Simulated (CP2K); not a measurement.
**r2SCAN/TZV2P-MOLOPT-SCAN-GTH (core potential) run of CH2Cl2 (dichloromethane)**

Aim: the energy change on altering one bond length of CH2Cl2 (dichloromethane) at r2SCAN/TZV2P-MOLOPT-SCAN-GTH (core potential), from 2 runs. 

The results are computed with CP2K 2026.2.

**The experiment to reproduce.**

NIST CCCBDB quotes, for the gas: dipole moment 1.6 D.

How close the calculation comes is told below.

## (1) Starting point

CH2Cl2: 5 atoms, total charge 0, spin state singlet. As SMILES, `ClCCl`. Geometry: relaxed at PBE0-D4/def2-TZVP.

Bond lengths: Cl1–C2 1.762 Å, C2–Cl3 1.762 Å, C2–H4 1.086 Å, C2–H5 1.086 Å. Angles: Cl1–C2–Cl3 112.9°, Cl1–C2–H4 108.1°, Cl1–C2–H5 108.1°, Cl3–C2–H4 108.1°, Cl3–C2–H5 108.1°, H4–C2–H5 111.4°.

## (2) The energy at r2SCAN/TZV2P-MOLOPT-SCAN-GTH (core potential)

molecule.inp reads:

```
&GLOBAL
   PROJECT_NAME molecule
   RUN_TYPE ENERGY
   PRINT_LEVEL MEDIUM
&END GLOBAL

&FORCE_EVAL
   METHOD Quickstep
   &DFT
      BASIS_SET_FILE_NAME BASIS_MOLOPT_UZH
      POTENTIAL_FILE_NAME POTENTIAL_UZH
      CHARGE 0
      MULTIPLICITY 1
      &QS
         METHOD GPW
         EPS_DEFAULT 1.0E-10
      &END QS
      &MGRID
         CUTOFF 550
         REL_CUTOFF 50
         NGRIDS 4
      &END MGRID
      &POISSON
         PERIODIC NONE
         POISSON_SOLVER MULTIPOLE
      &END POISSON
      &SCF
         SCF_GUESS ATOMIC
         EPS_SCF 1.0E-06
         MAX_SCF 30
         &OT ON
            MINIMIZER DIIS
            PRECONDITIONER FULL_ALL
         &END OT
         &OUTER_SCF
            EPS_SCF 1.0E-06
            MAX_SCF 5
         &END OUTER_SCF
      &END SCF
      &XC
         &XC_FUNCTIONAL
            &MGGA_X_R2SCAN
            &END MGGA_X_R2SCAN
            &MGGA_C_R2SCAN
            &END MGGA_C_R2SCAN
         &END XC_FUNCTIONAL
      &END XC
      &PRINT
         &MOMENTS
            PERIODIC F
            REFERENCE COM
            MAX_MOMENT 1
         &END MOMENTS
         &MO_CUBES
            NLUMO 5
            NHOMO -1
            WRITE_CUBE F
         &END MO_CUBES
         &HIRSHFELD OFF
         &END HIRSHFELD
      &END PRINT
   &END DFT
   &SUBSYS
      &CELL
         ABC [angstrom] 9.2 9.3 9
         PERIODIC NONE
      &END CELL
      &COORD
         Cl     5.680580     4.157455     4.737435
         C      3.948740     4.413455     4.534965
         Cl     3.575610     5.780575     3.487315
         H      3.524820     3.519425     4.087985
         H      3.519420     4.609725     5.512685
      &END COORD
      &KIND Cl
         BASIS_SET TZV2P-MOLOPT-SCAN-GTH-q7
         POTENTIAL GTH-SCAN-q7
      &END KIND
      &KIND C
         BASIS_SET TZV2P-MOLOPT-SCAN-GTH-q4
         POTENTIAL GTH-SCAN-q4
      &END KIND
      &KIND H
         BASIS_SET TZV2P-MOLOPT-SCAN-GTH-q1
         POTENTIAL GTH-SCAN-q1
      &END KIND
   &END SUBSYS
&END FORCE_EVAL
```

Run with:

```bash
OMP_NUM_THREADS=1 cp2k.psmp molecule.inp > molecule.out
```

What it wrote:

```text
CP2K| version string:                                       CP2K version 2026.2
[...]
 GLOBAL| Method name                                                        CP2K
[...]
 GLOBAL| Run type                                                         ENERGY
[...]
 DFT| Spin restricted Kohn-Sham (RKS) calculation                            RKS
 DFT| Multiplicity                                                             1
[...]
 DFT| Charge                                                                   0
[...]
 FUNCTIONAL| MGGA_X_R2SCAN:
[...]
 FUNCTIONAL| MGGA_C_R2SCAN:
[...]
 QS| Method:                                                                 GPW
[...]
 QS| Density cutoff [a.u.]:                                                275.0
[...]
 QS| Relative density cutoff [a.u.]:                                        25.0
[...]
                             - Atoms:                                          5
[...]
                             - Spherical basis functions:                    115
[...]
 Number of electrons:                                                         20
[...]
     1 OT DIIS     0.15E+00    1.7     0.13179043       -35.5805483335 -3.56E+01
[...]
    20 OT DIIS     0.15E+00    2.0     0.00000082       -36.8704057817 -8.55E-11
  *** SCF run converged in    20 steps ***
[...]
  Overlap energy of the core charge distribution:               0.00000058292837
  Self energy of the core charge distribution:                -84.64535713266686
  Core Hamiltonian energy:                                     20.70394217127864
  Hartree energy:                                              35.36378778854579
  Exchange-correlation energy:                                 -8.29277919181186
  Total energy:                                               -36.87040578172592
[...]
                     Mulliken Population Analysis
 #  Atom  Element  Kind  Atomic population                           Net charge
       1     Cl       1          7.272014                             -0.272014
       2     C        2          3.523452                              0.476548
       3     Cl       1          7.273223                             -0.273223
       4     H        3          0.965719                              0.034281
       5     H        3          0.965592                              0.034408
 # Total charge                             20.000000                  0.000000
[...]
  Dipole moment [Debye]
    X= -0.1133936E+01 Y= -0.9345885E+00 Z=  0.7151757E+00  Total=      1.6342410
[...]
 WARNING : did not converge in ot_eigensolver
 number of iterations          299  exceeded maximum
 current gradient / target gradient   1.2093061349227469E-003  /    1.0000000000000001E-005
[...]
 HOMO - LUMO gap [eV] :    6.627538
 ENERGY| Total FORCE_EVAL ( QS ) energy [hartree]            -36.870405781725921
[...]
```

Run time: 41 s. Hardware: 1 thread of Arm Neoverse V2, shared host; peak memory 1 GiB.

## (3) The distorted shape at the same level

molecule.xyz reads:

```xyz
5

Cl     1.817315    -1.022232     0.789186
C      0.085475    -0.766232     0.586716
Cl    -0.474220     1.284450    -0.984760
H     -0.338445    -1.660262     0.139736
H     -0.343845    -0.569962     1.564436
```

mol.inp reads:

```
&GLOBAL
 PROJECT_NAME mol
 RUN_TYPE ENERGY
 PRINT_LEVEL MEDIUM
&END

&FORCE_EVAL
 METHOD Quickstep
 &DFT
  BASIS_SET_FILE_NAME BASIS_MOLOPT_UZH
  POTENTIAL_FILE_NAME POTENTIAL_UZH
  &QS
   METHOD GPW
   EPS_DEFAULT 1.0E-10
  &END
  &MGRID
   CUTOFF 550
   REL_CUTOFF 50
   NGRIDS 4
  &END
  &POISSON
   PERIODIC NONE
   POISSON_SOLVER MULTIPOLE
  &END
  &SCF
   SCF_GUESS ATOMIC
   EPS_SCF 1.0E-06
   MAX_SCF 50
   &OT
    MINIMIZER CG
    PRECONDITIONER FULL_ALL
   &END
   &OUTER_SCF
    EPS_SCF 1.0E-06
    MAX_SCF 10
   &END
  &END
  &XC
   &XC_FUNCTIONAL
    &MGGA_X_R2SCAN
    &END
    &MGGA_C_R2SCAN
    &END
   &END
  &END
  &PRINT
   &MOMENTS
    PERIODIC F
    REFERENCE COM
    MAX_MOMENT 1
   &END
   &MO_CUBES
    NLUMO 1
    NHOMO -1
    WRITE_CUBE F
   &END
   &HIRSHFELD OFF
   &END
  &END
 &END
 &SUBSYS
  &CELL
   ABC 9.3 9.9 9.5
   PERIODIC NONE
  &END
  &TOPOLOGY
   COORD_FILE_NAME molecule.xyz
   COORD_FILE_FORMAT XYZ
   &CENTER_COORDINATES
   &END
  &END
  &KIND Cl
   BASIS_SET TZV2P-MOLOPT-SCAN-GTH-q7
   POTENTIAL GTH-SCAN-q7
  &END
  &KIND C
   BASIS_SET TZV2P-MOLOPT-SCAN-GTH-q4
   POTENTIAL GTH-SCAN-q4
  &END
  &KIND H
   BASIS_SET TZV2P-MOLOPT-SCAN-GTH-q1
   POTENTIAL GTH-SCAN-q1
  &END
 &END
&END
```

Run with:

```bash
OMP_NUM_THREADS=1 cp2k.psmp mol.inp > mol.out
```

What it wrote, cut to the lines that bear on the results:

```text
CP2K| version string:                                       CP2K version 2026.2
[...]
 GLOBAL| Method name                                                        CP2K
[...]
 GLOBAL| Run type                                                         ENERGY
[...]
 DFT| Spin restricted Kohn-Sham (RKS) calculation                            RKS
 DFT| Multiplicity                                                             1
[...]
 DFT| Charge                                                                   0
[...]
 FUNCTIONAL| MGGA_X_R2SCAN:
[...]
 FUNCTIONAL| MGGA_C_R2SCAN:
[...]
 QS| Method:                                                                 GPW
[...]
 QS| Density cutoff [a.u.]:                                                275.0
[...]
 QS| Relative density cutoff [a.u.]:                                        25.0
[...]
                             - Atoms:                                          5
[...]
                             - Spherical basis functions:                    115
[...]
 Number of electrons:                                                         20
[...]
     1 OT CG       0.15E+00    1.9     0.13691382       -35.7953481792 -3.58E+01
[...]
    26 OT CG       0.75E-01    2.3     0.00000086       -36.7857609186 -2.33E-10
  *** SCF run converged in    26 steps ***
[...]
  Overlap energy of the core charge distribution:               0.00000058101674
  Self energy of the core charge distribution:                -84.64535713266686
  Core Hamiltonian energy:                                     20.30486332637735
  Hartree energy:                                              35.67781407161085
  Exchange-correlation energy:                                 -8.12308176494679
  Total energy:                                               -36.78576091860872
[...]
                     Mulliken Population Analysis
 #  Atom  Element  Kind  Atomic population                           Net charge
       1     Cl       1          7.126149                             -0.126149
       2     C        2          3.652820                              0.347180
       3     Cl       1          7.304569                             -0.304569
       4     H        3          0.958346                              0.041654
[...]
 HOMO - LUMO gap [eV] :    1.768595
 ENERGY| Total FORCE_EVAL ( QS ) energy [hartree]            -36.785760918608723
[...]
```

Wall time 92 s (1 thread of Arm Neoverse V2, shared host); peak memory 1.1 GiB.

## (4) Summary of results

At r2SCAN/TZV2P-MOLOPT-SCAN-GTH (core potential):

| quantity | value |
| --- | --- |
| first shape: total energy | -36.87041 Eh |
| first shape: dipole moment | 1.63 D |
| first shape: HOMO energy | -7.54 eV |
| first shape: LUMO energy | -0.91 eV |
| first shape: HOMO–LUMO gap | 6.63 eV |
| distorted shape: total energy | -36.78576 Eh |
| distorted shape: dipole moment | 4.15 D |
| distorted shape: HOMO energy | -7.00 eV |
| distorted shape: LUMO energy | -5.23 eV |
| distorted shape: HOMO–LUMO gap | 1.77 eV |
| energy change with the C2–Cl3 bond stretched from 1.762 to 2.643 Å | 2.303 eV |

One bond (distorted shape) is far stretched, which a spin-restricted single reference describes badly; a broken-symmetry solution may lie lower. With the C2–Cl3 bond stretched from 1.762 to 2.643 Å the energy rises by 2.30 eV (53 kcal/mol). The first shape isn't relaxed at this level, so the change isn't measured from a minimum. A restricted reference can't describe the breaking bond well at this length. The measured dipole moment is 1.60 D (NIST CCCBDB); the computed value is 0.03 D (2.1 %) too high.
